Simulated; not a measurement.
**BCl2 (quartet): inputs that go wrong at a displaced geometry (v1)**

4 inputs are run for BCl2 (quartet) as typed; the log has to tell whether the result can be used and what must change.

Computed with an electronic-structure code, Gaussian basis. Level: the settings change from run to run.

20 further runs of the same task are left out: 9 that didn't finish, 11 set aside as unsound or not needed. Runs told in other sessions of the task aren't counted.

### 1 The geometry

The geometry is a PBE0/def2-TZVP stationary point (not a proven minimum) with its atoms shifted at random (size 0.040 Å).

3 atoms, charge 0, spin multiplicity 4.

Atoms are counted from 1 here; the program's logs count them from 0.

Bond lengths: B1–Cl2 1.834 Å, B1–Cl3 1.832 Å. Angles: Cl2–B1–Cl3 88.2°.

As a file:

```xyz
3
BCl2
B    -0.0201   -1.1418    0.0282
Cl   -0.0209    0.1444   -1.2785
Cl    0.0270    0.2037    1.2699
```

### 2 Input 1

in.yaml

```yaml
crystal:
  periodic: [false, false, false]
  atoms:
    - {symbol: B, position_ang: [-0.020086, -1.141779, 0.028165]}
    - {symbol: Cl, position_ang: [-0.020919, 0.144431, -1.278527]}
    - {symbol: Cl, position_ang: [0.027045, 0.203741, 1.269938]}
basis:
  gaussian: {orbitals: "6-31G*"}
magnetization: {spin_polarized: false, initial_magnetization: 3}
correlation: {method: fic_mrcisd_q, electrons: outside_noble_gas, active_space: {window: {electrons: 5, orbitals: 5}, states: [{multiplicity: 4, weights: [-1, 1]}]}}
```

Command:

```bash
$ dft run in.yaml --threads 1 --pin off --events-out ev --progress --plain --max-ram 2393MiB
```

The log of the run:

```text
Error: set 0 asks for 2 states and needs as many positive weights; it has [-1.0, 1.0]
```

Run time: 0.03 s. Hardware: 1 thread of Arm Neoverse V2, shared host.

**Diagnosis.** The run was refused. The list of states asked for (weights, spin or count) can't be met. To mend it, mend what the message names.

### 3 Input 2

in.yaml

```yaml
crystal:
  periodic: [false, false, false]
  atoms:
    - {symbol: B, position_ang: [-0.020086, -1.141779, 0.028165]}
    - {symbol: Cl, position_ang: [-0.020919, 0.144431, -1.278527]}
    - {symbol: Cl, position_ang: [0.027045, 0.203741, 1.269938]}
basis:
  gaussian: {orbitals: cc-pVDZ}
magnetization: {spin_polarized: false, initial_magnetization: 3}
correlation: {method: fic_mrcisd_q, electrons: valence, active_space: {window: {electrons: 40, orbitals: 30}}}
```

Launched as before.

The log of the run:

```text
Functional definition: HF
  name "HF"
  cite "Fock, Z. Phys. 61, 126 (1930) doi:10.1007/BF01340294"
  parent pbe
  exchange = exact_x
  correlation = 0
523 factors; integrals over basis functions are off by at most 1.0e-3 eV
mean field evaluation 1: about -25672.9659 eV, gradient 1.1e1 eV
mean field evaluation 2: about -25673.0820 eV, gradient 1.1e1 eV
mean field evaluation 4: about -25674.5649 eV, gradient 1.5e0 eV
mean field evaluation 8: about -25674.6013 eV, gradient 2.6e-4 eV
mean field evaluation 16: about -25674.5301 eV, gradient 9.5e-1 eV
mean field evaluation 32: about -25674.5961 eV, gradient 4.1e-1 eV
mean field -25674.60128420 eV, -943.5241943246 hartree, gradient 3.3e-6 eV, S^2 3.750000; 4 other end points of the search recorded, 0 dependent functions left out
reference -25674.60128420 eV, -943.5241943246 hartree; 21, 18 occupied and 29, 32 virtual orbitals, 523 factors
Error: 40 electrons in 30 orbitals form no window around the highest filled level of the reference
```

It took 0.63 s on 1 thread of Arm Neoverse V2, shared host.

What is wrong: The run stopped with an error. The active window can't be built from these electrons and orbitals. Fix: choose counts that fit the spin, the electrons and the basis.

### 4 Input 3

in.yaml

```yaml
crystal:
  periodic: [false, false, false]
  atoms:
    - {symbol: B, position_ang: [-0.020086, -1.141779, 0.028165]}
    - {symbol: Cl, position_ang: [-0.020919, 0.144431, -1.278527]}
    - {symbol: Cl, position_ang: [0.027045, 0.203741, 1.269938]}
basis:
  gaussian: {orbitals: def2-SVPD}
correlation: {method: fic_mrcisd_q, electrons: outside_noble_gas, active_space: {window: {electrons: 5, orbitals: 5}}}
magnetization: {spin_polarized: true, initial_magnetization: 3}
```

Launched as before.

The log of the run:

```text
Error: invalid value for `correlation.active_space`: it starts from restricted Hartree–Fock orbitals; set hamiltonian.xc: hf without magnetization.spin_polarized
```

Run time: 0.03 s. Hardware: 1 thread of Arm Neoverse V2, shared host.

**Diagnosis.** The run was refused. An active space is asked on unrestricted orbitals. Fix: drop spin_polarized: true.

### 5 Input 4

in.yaml

```yaml
crystal:
  periodic: [false, false, false]
  atoms:
    - {symbol: B, position_ang: [0.279081, 0.194431, -1.228527]}
    - {symbol: Cl, position_ang: [-0.020919, 0.144431, -1.278527]}
    - {symbol: Cl, position_ang: [0.027045, 0.203741, 1.269938]}
basis:
  gaussian: {orbitals: cc-pVDZ}
magnetization: {spin_polarized: true, initial_magnetization: 3}
correlation: {method: bccd_t, electrons: outside_noble_gas, diis_vectors: 12}
output: {forces: true}
```

Launched as before.

The log of the run (excerpt; [...] marks lines left out):

```text
Functional definition: HF
  name "HF"
  cite "Fock, Z. Phys. 61, 126 (1930) doi:10.1007/BF01340294"
  parent pbe
[...]
526 factors; integrals over basis functions are off by at most 4.7e-4 eV
[...]
a density is far from that of the atoms, so the factors are made again for it
574 factors; integrals over basis functions are off by at most 1.8e-4 eV
[...]
mean field -24736.40618355 eV, -909.0461603070 hartree, gradient 3.2e-6 eV, S^2 3.759202; 35 other end points of the search recorded, 0 dependent functions left out
determinant -24736.40618355 eV, -909.0461603070 hartree, with singles and doubles -24743.31252137 eV, -909.2999635407 hartree
determinant -24736.22319570 eV, -909.0394356277 hartree, with singles and doubles -24743.16338933 eV, -909.2944830395 hartree
determinant -24736.20691860 eV, -909.0388374551 hartree, with singles and doubles -24743.13203134 eV, -909.2933306544 hartree
[...]
11 core orbitals not correlated: weight in the atoms' cores, before any rotation towards them, 0.969 or more for the frozen orbitals, at most 0.015 for the correlated occupied ones
reference -24736.40618355 eV, -909.0461603070 hartree; 10, 7 occupied and 29, 32 virtual orbitals, 574 factors
second order -6.03951976 eV of doubles, -0.00000000 eV of singles
cycle   1  -6.90580375 eV  change    5.5e-3 eV  update   5.1e-3
[...]
cycle  23  -6.90359498 eV  change   -2.7e-8 eV  update   6.8e-8
perturbative correction -0.09294144 eV, -0.0034155350 hartree
[...]
Total energy: -24743.40271997 eV, -909.3032782783 hartree
Atom 0 at     0.279081     0.194431    -1.228527 Å, force  6699.543570  1116.594216  1116.769877 eV/Å
Atom 1 at    -0.020919     0.144431    -1.278527 Å, force -6699.593002 -1116.632692 -1118.275058 eV/Å
Atom 2 at     0.027045     0.203741     1.269938 Å, force     0.049432     0.038476     1.505180 eV/Å
Dipole moment:     0.422875     0.071496     0.120816 e Å
```

Wall time 57 s (1 thread of Arm Neoverse V2, shared host).

Diagnosis: The run converged, which proves nothing about the input. One atom lies on top of another. The shortest distance is 0.31 Å, against 1.83 Å in the geometry of step 1. Its energy belongs to another geometry. Cure: restore its position.

### 6 Summary

| input | level | ended | cause | time |
| --- | --- | --- | --- | --- |
| 1 | MRCISD+Q(5,5)/6-31G* | refused | the list of states asked for (weights, spin or count) can't be met | 0.03 s |
| 2 | MRCISD+Q(40,30)/cc-pVDZ | stopped by an error | the active window can't be built from these electrons and orbitals | 0.63 s |
| 3 | MRCISD+Q(5,5)/def2-SVPD | refused | an active space is asked on unrestricted orbitals | 0.03 s |
| 4 | BCCD(T) on UHF/cc-pVDZ | converged | one atom lies on top of another | 57 s |

2 refused, 1 stopped by an error, 1 converged. The input that converges on a wrong geometry or spin is the dangerous one: no error points at it, so geometry and ⟨S²⟩ have to be checked.
